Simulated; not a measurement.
**SiH₄O (singlet): correlated methods under varied settings at scale of all distances = 1.286**

What do other methods and options give for SiH₄O (singlet) at this geometry, and how long do they take?

Computed with an electronic-structure code, Gaussian basis. Level: the settings change from run to run.

25 further runs of the same task are left out: 24 that didn't finish, 1 set aside as unsound or not needed.

### 1 What is computed

The geometry derives from a PBE0/def2-TZVP stationary point (not a proven minimum). All distances are scaled together.

6 atoms, charge 0, spin multiplicity 1.

Atoms are counted from 1 here; the program's logs count them from 0.

Bond lengths: O2–H6 1.231 Å.

### 2 CCSD/def2-mTZVP

Contents of in.yaml:

```yaml
crystal:
  periodic: [false, false, false]
  atoms:
    - {symbol: Si, position_ang: [0.000000, -0.031914, 0.720169]}
    - {symbol: O, position_ang: [0.000000, 0.124249, -1.393299]}
    - {symbol: H, position_ang: [1.547783, -0.959683, 1.360283]}
    - {symbol: H, position_ang: [0.000000, 1.755538, 1.375966]}
    - {symbol: H, position_ang: [-1.547783, -0.959683, 1.360283]}
    - {symbol: H, position_ang: [0.000000, -0.919176, -2.047167]}
basis:
  gaussian: {orbitals: def2-mTZVP}
magnetization: {spin_polarized: false}
hamiltonian: {xc: {name: PBE}}
correlation: {method: ccsd, electrons: outside_noble_gas}
accuracy: high
scf: {lower_state_search: off}
```

Started as:

```
dft run in.yaml --threads 1 --pin off --events-out ev --progress --plain --max-ram 2393MiB
```

Output, shortened:

```text
Functional definition: PBE
  name "PBE"
  cite "Perdew, Burke & Ernzerhof, Phys. Rev. Lett. 77, 3865 (1996) doi:10.1103/PhysRevLett.77.3865"
  parent pbe
[...]
1148 factors; integrals over basis functions are off by at most 3.8e-9 eV
[...]
mean field -9979.99580384 eV, -366.7580811070 hartree, gradient 6.4e-9 eV, S^2 0.000000; 0 other end points of the search recorded, 0 dependent functions left out
6 core orbitals not correlated: weight in the atoms' cores, before any rotation towards them, 1.000 or more for the frozen orbitals, at most 0.000 for the correlated occupied ones
reference -9956.60440810 eV, -365.8984631690 hartree; 7, 7 occupied and 45, 45 virtual orbitals, 1148 factors
second order -9.84485134 eV of doubles, -0.70514909 eV of singles
cycle   1  -9.71549687 eV  change    8.0e-1 eV  update   1.5e-1
[...]
cycle  24  -10.53734167 eV  change  -3.2e-10 eV  update  4.6e-10
Total energy: -9967.14174977 eV, -366.2857033327 hartree
Checks for a lower state left out: stability, starts, cluster_reference, orbital_swaps, neighbouring_geometries, increment
```

Wall time 2.9 s (1 thread of Arm Neoverse V1, shared host).

From the report: correlation -10.5373 eV; T1 0.022; largest double amplitude 0.07. The orbitals are Kohn-Sham ones, so correlation energy and T1 don't compare with those on Hartree-Fock orbitals.

### 3 CCSD(T)/6-31G

Changes to in.yaml since step 2:

```diff
@@ -10,7 +10,6 @@
 basis:
-  gaussian: {orbitals: def2-mTZVP}
+  gaussian: {orbitals: 6-31G}
 magnetization: {spin_polarized: false}
-hamiltonian: {xc: {name: PBE}}
-correlation: {method: ccsd, electrons: outside_noble_gas}
+hamiltonian: {xc: {name: B3LYP}}
+correlation: {method: ccsd_t, electrons: all}
 accuracy: high
-scf: {lower_state_search: off}
```

Launched as before.

Output, shortened:

```text
Functional definition: B3LYP
  name "B3LYP"
  cite "Stephens, Devlin, Chabalowski & Frisch, J. Phys. Chem. 98, 11623 (1994) doi:10.1021/j100096a001"
  cite "Becke, Phys. Rev. A 38, 3098 (1988) doi:10.1103/PhysRevA.38.3098"
  cite "Lee, Yang & Parr, Phys. Rev. B 37, 785 (1988) doi:10.1103/PhysRevB.37.785"
  cite "Vosko, Wilk & Nusair, Can. J. Phys. 58, 1200 (1980) doi:10.1139/p80-159"
[...]
674 factors; integrals over basis functions are off by at most 4.6e-9 eV
[...]
mean field -9984.25570266 eV, -366.9146295011 hartree, gradient 3.2e-8 eV, S^2 0.000000; 1 other end points of the search recorded, 0 dependent functions left out
reference -9954.40766673 eV, -365.8177344124 hartree; 13, 13 occupied and 17, 17 virtual orbitals, 674 factors
second order -6.85154006 eV of doubles, -0.46250002 eV of singles
cycle   1  -6.93815818 eV  change    3.6e-1 eV  update   1.4e-1
[...]
cycle  25  -7.60180389 eV  change   -1.1e-9 eV  update  4.5e-10
perturbative correction -0.25735229 eV, -0.0094575224 hartree
Total energy: -9962.26682291 eV, -366.1065530749 hartree
```

Run time: 3.2 s. Hardware: 1 thread of Arm Neoverse V1, shared host.

From the report: correlation -7.8592 eV; T1 0.012; largest double amplitude 0.08. The orbitals are Kohn-Sham ones, so correlation energy and T1 don't compare with those on Hartree-Fock orbitals.

### 4 CISD/cc-pVDZ

Changes to in.yaml since step 3:

```diff
@@ -10,6 +10,4 @@
 basis:
-  gaussian: {orbitals: 6-31G}
-magnetization: {spin_polarized: false}
-hamiltonian: {xc: {name: B3LYP}}
-correlation: {method: ccsd_t, electrons: all}
+  gaussian: {orbitals: cc-pVDZ}
+correlation: {active_space: {ras: {orbitals: [7, 0, 39], electrons: 14, max_holes: 2, max_particles: 2}, fixed_orbitals: true}}
 accuracy: high
```

Same command.

Output:

```text
Functional definition: HF
  name "HF"
  cite "Fock, Z. Phys. 61, 126 (1930) doi:10.1007/BF01340294"
  parent pbe
  exchange = exact_x
  correlation = 0
1105 factors; integrals over basis functions are off by at most 3.6e-9 eV
mean field evaluation 1: about -9953.9032 eV, gradient 3.6e1 eV
mean field evaluation 2: about -9953.9060 eV, gradient 3.6e1 eV
mean field evaluation 4: about -9957.1055 eV, gradient 2.4e0 eV
mean field evaluation 8: about -9957.1481 eV, gradient 7.5e-4 eV
mean field -9957.14809104 eV, -365.9184431485 hartree, gradient 4.3e-8 eV, S^2 0.000000; 0 other end points of the search recorded, 0 dependent functions left out
reference -9957.14809104 eV, -365.9184431485 hartree; 13, 13 occupied and 39, 39 virtual orbitals, 1105 factors
state -9965.83262702 eV, -366.2375939589 hartree
Total energy: -9965.83262702 eV, -366.2375939589 hartree
```

Wall time 2.1 s (1 thread of Arm Neoverse V1, shared host).

From the report: 53,964 determinants.

### 5 BCCD(T) on RHF/cc-pVDZ

Changes to in.yaml since step 4:

```diff
@@ -11,3 +11,4 @@
   gaussian: {orbitals: cc-pVDZ}
-correlation: {active_space: {ras: {orbitals: [7, 0, 39], electrons: 14, max_holes: 2, max_particles: 2}, fixed_orbitals: true}}
-accuracy: high
+magnetization: {spin_polarized: false}
+correlation: {method: bccd_t, electrons: outside_noble_gas, diis_vectors: 2}
+output: {forces: true}
```

Launched as before.

Output, shortened:

```text
Functional definition: HF
  name "HF"
  cite "Fock, Z. Phys. 61, 126 (1930) doi:10.1007/BF01340294"
  parent pbe
[...]
491 factors; integrals over basis functions are off by at most 1.3e-3 eV
[...]
mean field -9957.14803165 eV, -365.9184409659 hartree, gradient 2.7e-6 eV, S^2 0.000000; 0 other end points of the search recorded, 0 dependent functions left out
6 core orbitals not correlated: weight in the atoms' cores, before any rotation towards them, 1.000 or more for the frozen orbitals, at most 0.000 for the correlated occupied ones
reference -9957.14803165 eV, -365.9184409659 hartree; 7, 7 occupied and 39, 39 virtual orbitals, 491 factors
second order -8.91559924 eV of doubles, -0.00000000 eV of singles
cycle   1  -9.22543517 eV  change   -3.1e-1 eV  update   1.1e-1
[...]
cycle  14  -9.78738123 eV  change    1.3e-5 eV  update   6.1e-6
perturbative correction -0.35916843 eV, -0.0131991964 hartree
[...]
Total energy: -9967.29458131 eV, -366.2913197883 hartree
Atom 0 at     0.000000    -0.031914     0.720169 Å, force     0.000000    -0.360223    -1.051456 eV/Å
Atom 1 at     0.000000     0.124249    -1.393299 Å, force    -0.000000    -4.053438     0.858894 eV/Å
Atom 2 at     1.547783    -0.959683     1.360283 Å, force    -2.538607     1.555843    -1.078754 eV/Å
Atom 3 at     0.000000     1.755538     1.375966 Å, force     0.000000    -3.005586    -1.265012 eV/Å
Atom 4 at    -1.547783    -0.959683     1.360283 Å, force     2.538607     1.555843    -1.078754 eV/Å
Atom 5 at     0.000000    -0.919176    -2.047167 Å, force    -0.000000     4.307561     3.615081 eV/Å
Dipole moment:    -0.000000    -0.249868     0.117797 e Å
```

Run time: 2.7 s. Hardware: 1 thread of Arm Neoverse V1, shared host.

From the report: correlation -10.1465 eV; largest double amplitude 0.07.

### 6 CCSD(T) on RHF/cc-pVDZ

Changes to in.yaml since step 5:

```diff
@@ -12,3 +12,3 @@
 magnetization: {spin_polarized: false}
-correlation: {method: bccd_t, electrons: outside_noble_gas, diis_vectors: 2}
-output: {forces: true}
+correlation: {method: ccsd_t, electrons: all, diis_vectors: 4}
+scf: {omitted_lower_state_checks: [cluster_reference]}
```

The command is unchanged.

Output, shortened:

```text
Functional definition: HF
  name "HF"
  cite "Fock, Z. Phys. 61, 126 (1930) doi:10.1007/BF01340294"
  parent pbe
[...]
491 factors; integrals over basis functions are off by at most 1.3e-3 eV
[...]
mean field -9957.14803165 eV, -365.9184409659 hartree, gradient 2.7e-6 eV, S^2 0.000000; 0 other end points of the search recorded, 0 dependent functions left out
reference -9957.14803165 eV, -365.9184409659 hartree; 13, 13 occupied and 39, 39 virtual orbitals, 491 factors
second order -9.13839095 eV of doubles, -0.00000000 eV of singles
cycle   1  -9.42209288 eV  change   -2.8e-1 eV  update   1.1e-1
[...]
cycle  12  -10.02689191 eV  change   -8.6e-6 eV  update   7.9e-6
perturbative correction -0.32962453 eV, -0.0121134780 hartree
Total energy: -9967.50454809 eV, -366.2990359251 hartree
Checks for a lower state left out: cluster_reference
```

It took 1.2 s on 1 thread of Arm Neoverse V1, shared host.

From the report: correlation -10.3565 eV; T1 0.015; largest double amplitude 0.07.

### 7 CCSD(T) on UHF/6-31G

Changes to in.yaml since step 6:

```diff
@@ -10,5 +10,5 @@
 basis:
-  gaussian: {orbitals: cc-pVDZ}
-magnetization: {spin_polarized: false}
-correlation: {method: ccsd_t, electrons: all, diis_vectors: 4}
-scf: {omitted_lower_state_checks: [cluster_reference]}
+  gaussian: {orbitals: 6-31G}
+magnetization: {spin_polarized: true, initial_magnetization: 0}
+correlation: {method: ccsd_t, electrons: all}
+accuracy: high
```

The command is unchanged.

Output, shortened:

```text
Functional definition: HF
  name "HF"
  cite "Fock, Z. Phys. 61, 126 (1930) doi:10.1007/BF01340294"
  parent pbe
[...]
674 factors; integrals over basis functions are off by at most 4.6e-9 eV
[...]
mean field -9954.94611266 eV, -365.8375219356 hartree, gradient 3.0e-8 eV, S^2 0.000000; 6 other end points of the search recorded, 0 dependent functions left out
determinant -9954.94611266 eV, -365.8375219356 hartree, with singles and doubles -9962.05833191 eV, -366.0988911721 hartree
determinant -9952.54216604 eV, -365.7491785267 hartree, with singles and doubles -9958.39599499 eV, -365.9643027726 hartree
reference -9954.94611266 eV, -365.8375219356 hartree; 13, 13 occupied and 17, 17 virtual orbitals, 674 factors
second order -6.28022802 eV of doubles, -0.00000000 eV of singles
cycle   1  -7.11225106 eV  change   -3.2e-5 eV  update   1.3e-3
[...]
cycle  19  -7.11284527 eV  change  -4.6e-11 eV  update   1.7e-9
perturbative correction -0.20044990 eV, -0.0073663978 hartree
Total energy: -9962.25940783 eV, -366.1062805757 hartree
```

Run time: 3.1 s. Hardware: 1 thread of Arm Neoverse V1, shared host.

From the report: ⟨S²⟩ of the determinant 0.000 (pure singlet: 0.00); correlation -7.3133 eV; T1 0.015; largest double amplitude 0.09.

### 8 CCSDT(Q) on RHF/6-31G

Changes to in.yaml since step 7:

```diff
@@ -11,4 +11,4 @@
   gaussian: {orbitals: 6-31G}
-magnetization: {spin_polarized: true, initial_magnetization: 0}
-correlation: {method: ccsd_t, electrons: all}
+magnetization: {spin_polarized: false}
+correlation: {method: ccsdt_q, electrons: outside_noble_gas, diis_vectors: 1}
 accuracy: high
```

The command is unchanged.

Output, shortened:

```text
Functional definition: HF
  name "HF"
  cite "Fock, Z. Phys. 61, 126 (1930) doi:10.1007/BF01340294"
  parent pbe
[...]
674 factors; integrals over basis functions are off by at most 4.6e-9 eV
[...]
mean field -9954.94611266 eV, -365.8375219356 hartree, gradient 1.2e-8 eV, S^2 0.000000; 0 other end points of the search recorded, 0 dependent functions left out
6 core orbitals not correlated: weight in the atoms' cores, before any rotation towards them, 1.000 or more for the frozen orbitals, at most 0.000 for the correlated occupied ones
reference -9954.94611266 eV, -365.8375219356 hartree; 7, 7 occupied and 17, 17 virtual orbitals, 674 factors
second order -6.14645378 eV of doubles, -0.00000000 eV of singles
cycle   1  -6.36704909 eV  change   -2.2e-1 eV  update   1.3e-1
[...]
cycle  60  -7.22234117 eV  change  -3.9e-10 eV  update   1.3e-9
perturbative correction -0.03713897 eV, -0.0013648320 hartree
Total energy: -9962.20559281 eV, -366.1043029102 hartree
```

It took 5.5 s on 1 thread of Arm Neoverse V1, shared host.

From the report: correlation -7.2595 eV; T1 0.020; largest double amplitude 0.09.

### 9 CCSDT(Q) on UHF/STO-3G

Changes to in.yaml since step 8:

```diff
@@ -10,5 +10,5 @@
 basis:
-  gaussian: {orbitals: 6-31G}
-magnetization: {spin_polarized: false}
-correlation: {method: ccsdt_q, electrons: outside_noble_gas, diis_vectors: 1}
+  gaussian: {orbitals: STO-3G}
+magnetization: {spin_polarized: true, initial_magnetization: 0}
+correlation: {method: ccsdt_q, electrons: outside_noble_gas}
 accuracy: high
```

Launched as before.

Output, shortened:

```text
Functional definition: HF
  name "HF"
  cite "Fock, Z. Phys. 61, 126 (1930) doi:10.1007/BF01340294"
  parent pbe
[...]
310 factors; integrals over basis functions are off by at most 1.0e-8 eV
[...]
mean field -9835.04512869 eV, -361.4312420463 hartree, gradient 3.0e-8 eV, S^2 0.537605; 11 other end points of the search recorded, 0 dependent functions left out
determinant -9835.04512869 eV, -361.4312420463 hartree, with singles and doubles -9840.43582637 eV, -361.6293465322 hartree
determinant -9833.39024284 eV, -361.3704261130 hartree, with singles and doubles -9837.38518054 eV, -361.5172373655 hartree
determinant -9834.81303823 eV, -361.4227128793 hartree, with singles and doubles -9840.46879710 eV, -361.6305581841 hartree
determinant -9835.04512869 eV, -361.4312420463 hartree, with singles and doubles -9840.45096829 eV, -361.6299029874 hartree
determinant -9834.81303823 eV, -361.4227128793 hartree, with singles and doubles -9840.46931154 eV, -361.6305770895 hartree
6 core orbitals not correlated: weight in the atoms' cores, before any rotation towards them, 1.000 or more for the frozen orbitals, at most 0.000 for the correlated occupied ones
reference -9834.81303823 eV, -361.4227128793 hartree; 7, 7 occupied and 5, 5 virtual orbitals, 310 factors
second order -3.85798630 eV of doubles, -0.00000000 eV of singles
cycle   1  -4.88287668 eV  change    -1.0e0 eV  update   1.3e-1
[...]
cycle  32  -5.84768463 eV  change   -1.3e-9 eV  update   1.6e-9
perturbative correction -0.01243764 eV, -0.0004570748 hartree
Total energy: -9840.67316050 eV, -361.6380684007 hartree
```

It took 4.1 s on 1 thread of Arm Neoverse V1, shared host.

From the report: ⟨S²⟩ of the determinant 0.000 (pure singlet: 0.00); correlation -5.8601 eV; T1 0.018; largest double amplitude 0.14.

### 10 CCSD/6-31G*

Changes to in.yaml since step 9:

```diff
@@ -10,5 +10,6 @@
 basis:
-  gaussian: {orbitals: STO-3G}
+  gaussian: {orbitals: "6-31G*"}
 magnetization: {spin_polarized: true, initial_magnetization: 0}
-correlation: {method: ccsdt_q, electrons: outside_noble_gas}
-accuracy: high
+hamiltonian: {xc: {name: r2SCAN}}
+correlation: {method: ccsd, electrons: outside_noble_gas}
+output: {forces: true}
```

Same command.

Output, shortened:

```text
Functional definition: r2SCAN
  name "r2SCAN"
  cite "Furness, Kaplan, Ning, Perdew & Sun, J. Phys. Chem. Lett. 11, 8208 (2020) doi:10.1021/acs.jpclett.0c02405"
  cite "Furness, Kaplan, Ning, Perdew & Sun, J. Phys. Chem. Lett. 11, 9248 (2020) doi:10.1021/acs.jpclett.0c03077"
  parent r2scan
[...]
418 factors; integrals over basis functions are off by at most 8.4e-4 eV
[...]
mean field -9982.54876372 eV, -366.8519006520 hartree, gradient 3.6e-6 eV, S^2 0.000000; 0 other end points of the search recorded, 0 dependent functions left out
6 core orbitals not correlated: weight in the atoms' cores, before any rotation towards them, 1.000 or more for the frozen orbitals, at most 0.000 for the correlated occupied ones
reference -9955.51774874 eV, -365.8585291737 hartree; 7, 7 occupied and 29, 29 virtual orbitals, 418 factors
second order -8.84304528 eV of doubles, -0.44377571 eV of singles
cycle   1  -8.90726024 eV  change    3.6e-1 eV  update   1.4e-1
[...]
cycle  13  -9.61120738 eV  change    2.5e-6 eV  update   1.4e-6
[...]
Total energy: -9965.12895612 eV, -366.2117345302 hartree
Atom 0 at     0.000000    -0.031914     0.720169 Å, force     0.000000    -0.306395    -1.298337 eV/Å
Atom 1 at     0.000000     0.124249    -1.393299 Å, force    -0.000000    -4.046884     1.233167 eV/Å
Atom 2 at     1.547783    -0.959683     1.360283 Å, force    -2.541503     1.558279    -1.112575 eV/Å
Atom 3 at     0.000000     1.755538     1.375966 Å, force     0.000000    -2.990562    -1.247420 eV/Å
Atom 4 at    -1.547783    -0.959683     1.360283 Å, force     2.541503     1.558279    -1.112575 eV/Å
Atom 5 at     0.000000    -0.919176    -2.047167 Å, force     0.000000     4.227284     3.537741 eV/Å
Dipole moment:     0.000000    -0.289850     0.203961 e Å
```

Wall time 8 s (1 thread of Arm Neoverse V1, shared host).

From the report: ⟨S²⟩ of the determinant 0.000 (pure singlet: 0.00); correlation -9.6112 eV; T1 0.017; largest double amplitude 0.08. The orbitals are Kohn-Sham ones, so correlation energy and T1 don't compare with those on Hartree-Fock orbitals.

### 11 All runs side by side

Where basis and cores are those of an earlier RCCSDT(Q)/cc-pVDZ run (-9967.3794 eV), and the state is the same kind, the miss against it is given.

```
                            level         correlated  functions  energy (eV)  from RCCSDT(Q) (meV)   time
CCSD/def2-mTZVP (on PBE orbitals)  outside noble gas         58   -9967.1417                        2.9 s
CCSD(T)/6-31G (on B3LYP orbitals)                all         30   -9962.2668                        3.2 s
                     CISD/cc-pVDZ  outside noble gas         52   -9965.8326                1546.8  2.1 s
           BCCD(T) on RHF/cc-pVDZ  outside noble gas         52   -9967.2946                  84.8  2.7 s
           CCSD(T) on RHF/cc-pVDZ                all         52   -9967.5045                        1.2 s
             CCSD(T) on UHF/6-31G                all         30   -9962.2594                        3.1 s
            CCSDT(Q) on RHF/6-31G  outside noble gas         30   -9962.2056                        5.5 s
           CCSDT(Q) on UHF/STO-3G  outside noble gas         18   -9840.6732                        4.1 s
 CCSD/6-31G* (on r2SCAN orbitals)  outside noble gas         42   -9965.1290                          8 s
```

### 12 Outcome

| quantity | value |
| --- | --- |
| runs | 9 |
| quickest | CCSD(T) on RHF/cc-pVDZ, 1.2 s |
| slowest | CCSD/6-31G* (on r2SCAN orbitals), 8 s |

Total energies in different bases, with other cores or another treatment of relativity can't be set against each other. CCSD/6-31G* (on r2SCAN orbitals) took 7 times as long as CCSD(T) on RHF/cc-pVDZ; the jobs differ in more than the method. Among the correlated runs with a miss given, it spans +85 to +1547 meV.
